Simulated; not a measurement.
Rock-salt BaSe was calculated with PBE+SOC (PAW).

Settings: plane-wave cutoff 520 eV, 10×10×10 k mesh, Fermi–Dirac smearing 0.01 eV, PAW data made under PBE.

Computed points:

```
V (Å³/atom)  E − E_lowest (meV/atom)  P (GPa)
-----------  -----------------------  -------
34.659                         16.66    2.552
35.396                          7.13    1.607
36.133                          1.72    0.760
36.871                          0.00    0.000
37.608                          1.59   -0.680
38.346                          6.16   -1.291
39.083                         13.38   -1.839
```

Problem. Estimate the bulk modulus and its pressure derivative from these points.

Solution. V0 = 36.871 Å³/atom, B0 = 35.9 GPa, B′ = 4.4 (fit to the energies at full precision).

Measured, for comparison: equilibrium volume per atom 35.85 Å³/atom (room temperature, not corrected to a static lattice; as tabulated in Lucero et al. (2012), arXiv:1111.4515). Computed less measured: equilibrium volume per atom +2.8 %.
